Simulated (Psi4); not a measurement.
# O3 (ozone) at 5 levels

Wanted: a comparison of 5 runs (HF/def2-SVP, HF/6-311+G*, TPSS/cc-pVDZ, OREMP2/3-21G) of O3 (ozone). 

The results are computed with Psi4 1.11.

10 further runs of the same task are left out: 1 that didn't finish, 9 set aside as unsound or not needed.

**What is known from experiment.**

Q: Where does the antisymmetric stretch lie?
A: Infrared absorption in solid neon puts ν₃ at 1039 cm⁻¹ at 6.3 K [2] and at 1040.0 cm⁻¹ at 6.5 K [3]. Ozone formed when fragments of H₂O were deposited on a substrate at 10 K absorbs at 1040 cm⁻¹ [1]. These values agree within 1 cm⁻¹, although the surroundings differ.

Q: And the symmetric stretch?
A: A weak band at 1107 cm⁻¹, seen in neon at 6.3 K after laser vaporization of amorphous Mg₂SiO₄, is assigned to ν₁; the ν₁ + ν₃ combination was not seen [2].

Q: Can these bands be compared with harmonic frequencies?
A: Not directly. They are anharmonic fundamentals, and the harmonic values lie higher, by some 50 cm⁻¹ for ν₃ and 30 cm⁻¹ for ν₁.

Q: What are the rotational constants?
A: For gaseous ¹⁷O₃, high-resolution infrared spectra give A = 3.2955, B = 0.4154 and C = 0.3682 cm⁻¹ [4]. For ¹⁶O₃ the same paper quotes 3.5000, 0.4413 and 0.3909 cm⁻¹ from earlier work [4]. Both sets belong to the (001) state, with one quantum in ν₃, and so describe neither the ground state nor the equilibrium geometry. The heavier isotope accounts for the smaller constants of ¹⁷O₃.

Q: Where is the strong ultraviolet absorption?
A: The Hartley band was found at 257 nm in ozone ice, made at 22 K by irradiating a 1:1 mixture of solid O₂ and N₂ with 1 keV electrons [5]. This is a value for a molecular solid, not for the free molecule.

Sources

[1] "Water Formation through a Quantum Tunneling Surface Reaction, OH + H2, at 10 K" (2012, arXiv:1202.1035)
[2] "Cold condensation of dust in the ISM" (2015, arXiv:1502.00388)
[3] "Separate silicate and carbonaceous solids formed from mixed atomic and molecular species diffusing in neon ice" (2020, arXiv:2002.10728)
[4] "High Resolution Infrared Spectroscopy in Support of Ozone Atmospheric Monitoring and Validation of the Potential Energy Function" (2022, doi:10.3390/molecules27030911)
[5] "Vacuum ultraviolet photoabsorption spectroscopy of space-related ices: 1 keV electron irradiation of nitrogen- and oxygen-rich ices" (2020, arXiv:2008.01783)

This is context; the session makes no direct comparison.

## (1) The system as given

O3 has 3 atoms, charge 0, and is taken as a singlet. SMILES: `O=[O+][O-]`. The shape is that of a PBE0-D4/def2-TZVP optimisation.

Bond lengths: O1–O2 1.238 Å, O2–O3 1.238 Å. Angles: O1–O2–O3 118.4°.

## (2) A single-point energy at HF/def2-SVP (run 1)

File input.in:

```
memory 1.6 GB

molecule geom {
  0 1
  O
  O 1 1.237951
  O 2 1.237944 1 118.38229
  symmetry c1
}

set basis def2-SVP
set puream true
set e_convergence 1e-09
set d_convergence 1e-08
set scf_type pk

result, w = energy("scf", return_wfn=True)
oeprop(w, "QUADRUPOLE", "LOWDIN_CHARGES", "DIPOLE")
```

Started as:

```console
$ psi4 -i input.in -o input.out -n 1
```

input.out:

```text
[...]
  Running in c1 symmetry.
[...]
  Nuclear repulsion =   70.641652559742099
[...]
  Multiplicity = 1
[...]
  Nalpha       = 12
  Nbeta        = 12
[...]
    Number of basis functions: 42
[...]
   @RHF iter   1:  -223.90133154642831   -3.76120e-01   1.60554e-02 DIIS/ADIIS
[...]
   @RHF iter  13:  -224.06904681468495   -1.13687e-12   3.14543e-09 DIIS
[...]
  @RHF Final Energy:  -224.06904681468495
   => Energetics <=
    Nuclear Repulsion Energy =             70.6416525597420986
    One-Electron Energy =                -448.0860527572218075
    Two-Electron Energy =                 153.3753533827947422
    Total Energy =                       -224.0690468146849526
[...]
 Multipole Moments:
 ------------------------------------------------------------------------------------
     Multipole            Electronic (a.u.)      Nuclear  (a.u.)        Total (a.u.)
 ------------------------------------------------------------------------------------
 L = 1.  Multiply by 2.5417464519 to convert [e a0] to [Debye]
 Dipole X            :         -0.2794603            0.0000000           -0.2794603
 Dipole Y            :         -0.1666754            0.0000000           -0.1666754
 Dipole Z            :          0.0000000            0.0000000            0.0000000
 Magnitude           :                                                    0.3253901
 L = 2.  Multiply by 1.3450342976 to convert [e a0^2] to [Debye ang]
 Quadrupole XX       :        -34.7096813           22.5923797          -12.1173016
 Quadrupole XY       :         25.6849473          -25.0462658            0.6386814
[...]
```

Wall time 1.8 s (1 thread of AMD EPYC 7B13 (Zen 3), shared host); peak memory 0.19 GiB.

## (3) A single-point energy at HF/6-311+G(d) (sfX2C) (run 2)

File o3.in:

```
memory 1600 mb

molecule system {
  O      0.848700    -0.535900     0.409500
  O     -0.228900    -0.317600    -0.159400
  O     -0.619800     0.853500    -0.250100
}

set basis 6-311+G*
set reference rhf
set scf_type pk
set relativistic x2c

e_tot, wfn = energy("scf", return_wfn=True)
print_variables()
```

Started as:

```console
$ psi4 -i o3.in -o o3.out -n 1
```

o3.out:

```text
[...]
  Running in cs symmetry.
[...]
  Nuclear repulsion =   70.641648328371076
[...]
  Multiplicity = 1
[...]
  Nalpha       = 12
  Nbeta        = 12
[...]
    Number of basis functions: 66
[...]
   @RHF iter   1:  -224.31446145662218   -4.11096e-01   1.29578e-02 ADIIS/DIIS
[...]
   @RHF iter  10:  -224.47312459045145   -3.40617e-09   4.74018e-07 DIIS
[...]
    Orbital Energies [Eh]
    ---------------------
    Doubly Occupied:
       1Ap   -20.940175     2Ap   -20.721925     3Ap   -20.721857
       4Ap    -1.802919     5Ap    -1.468483     6Ap    -1.089213
       7Ap    -0.854817     8Ap    -0.816277     1App   -0.810734
       9Ap    -0.569611    10Ap    -0.551060     2App   -0.493409
[...]
  @RHF Final Energy:  -224.47312459045145
   => Energetics <=
    Nuclear Repulsion Energy =             70.6416483283710761
    One-Electron Energy =                -448.5486020513424137
    Two-Electron Energy =                 153.4338291325199179
    Total Energy =                       -224.4731245904514481
[...]
 Multipole Moments:
 ------------------------------------------------------------------------------------
     Multipole            Electronic (a.u.)      Nuclear  (a.u.)        Total (a.u.)
 ------------------------------------------------------------------------------------
 L = 1.  Multiply by 2.5417464519 to convert [e a0] to [Debye]
 Dipole X            :         -0.2293996            0.0000000           -0.2293996
 Dipole Y            :         -0.2637622           -0.0000000           -0.2637622
 Dipole Z            :          0.0000000            0.0000000            0.0000000
 Magnitude           :                                                    0.3495635
[...]
```

Wall time 2.1 s (1 thread of AMD EPYC 7B13 (Zen 3), shared host); peak memory 0.22 GiB.

Runs 3 to 4 aren't shown in full; the table further down has their settings and results.

## (4) A single-point energy at OREMP2/3-21G (density fitting, density fitting for correlation) (run 5)

File calc.dat:

```
memory 1600 MB

molecule molecule1 {
  0 1
  O
  O 1 r2
  O 2 r3 1 a3

  r2 = 1.237951
  r3 = 1.237944
  a3 = 118.38229
  symmetry c1
}

set globals {
  reference   rhf
  scf_type    df
  freeze_core true
  cc_type     df
}

result, w = energy("oremp2/3-21G", return_wfn=True)
```

Started as:

```console
$ psi4 -n 1 calc.dat calc.out
```

calc.out:

```text
[...]
  Running in c1 symmetry.
[...]
  Nuclear repulsion =   70.641652559742099
[...]
  Multiplicity = 1
[...]
  Nalpha       = 12
  Nbeta        = 12
[...]
    Number of basis functions: 27
[...]
   @DF-RHF iter   1:  -222.79062290555825   -2.90293e-01   2.44115e-02 DIIS/ADIIS
[...]
   @DF-RHF iter  13:  -222.97822113706070   -3.12639e-13   3.22379e-09 DIIS
[...]
    Orbital Energies [Eh]
    ---------------------
    Doubly Occupied:
       1A    -20.817071     2A    -20.603066     3A    -20.602458
       4A     -1.804526     5A     -1.459009     6A     -1.064376
       7A     -0.841336     8A     -0.807745     9A     -0.783855
      10A     -0.556837    11A     -0.529923    12A     -0.477726
[...]
  @DF-RHF Final Energy:  -222.97822113706070
   => Energetics <=
    Nuclear Repulsion Energy =             70.6416525597420986
    One-Electron Energy =                -446.5438919932363433
    Two-Electron Energy =                 152.9240182964335304
    Total Energy =                       -222.9782211370607001
[...]
 Multipole Moments:
 ------------------------------------------------------------------------------------
     Multipole            Electronic (a.u.)      Nuclear  (a.u.)        Total (a.u.)
 ------------------------------------------------------------------------------------
 L = 1.  Multiply by 2.5417464519 to convert [e a0] to [Debye]
 Dipole X            :         -0.2005769            0.0000000           -0.2005769
 Dipole Y            :         -0.1196299            0.0000000           -0.1196299
 Dipole Z            :         -0.0000000            0.0000000           -0.0000000
 Magnitude           :                                                    0.2335432
[...]
	DF-MP2 Total Energy (a.u.)         :  -223.41970083573310
[...]
```

Run time: 4.8 s. Hardware: 1 thread of AMD EPYC 7B13 (Zen 3), shared host; peak memory 0.19 GiB.

## (5) Overview of the runs

```
run                                                            level  symmetry  SCF convergence threshold  energy (Eh)  dipole moment (D)  HOMO energy (eV)  LUMO energy (eV)  wall time
  1                                                      HF/def2-SVP        c1                      1e-09  -224.069047               0.83            -13.38             -0.85      1.8 s
  2                                              HF/6-311+G* (sfX2C)      auto                          –  -224.473125               0.89            -13.43             -1.10      2.1 s
  3                      HF/6-311+G* (sfX2C, Cholesky decomposition)      auto                          –  -224.473006               0.89            -13.43             -1.10      2.3 s
  4                                                     TPSS/cc-pVDZ        c1                      1e-09  -225.477704               0.59             -7.36             -5.29       12 s
  5  OREMP2/3-21G (density fitting, density fitting for correlation)        c1                          –  -223.420711                  –            -13.00             -0.67      4.8 s
```

## (6) Results

```
                                          quantity          value
                               run 5: total energy  -223.42071 Eh
        run 5: HOMO energy (Hartree–Fock orbitals)      -13.00 eV
        run 5: LUMO energy (Hartree–Fock orbitals)       -0.67 eV
      run 5: HOMO–LUMO gap (Hartree–Fock orbitals)       12.33 eV
run 5: correlation energy (3 core orbitals frozen)     -442.5 mEh
```

Over runs 1, 2, 3, 4 the dipole moment (its size) runs from 0.59 D (TPSS/cc-pVDZ) to 0.89 D (HF/6-311+G*). The two ends differ in method and basis and Hamiltonian. Over runs 1, 2, 3, 4 the HOMO–LUMO gap runs from 2.07 eV (TPSS/cc-pVDZ) to 12.53 eV (HF/def2-SVP). The two ends differ in method and basis. All runs together took 23 s, the longest 12 s.
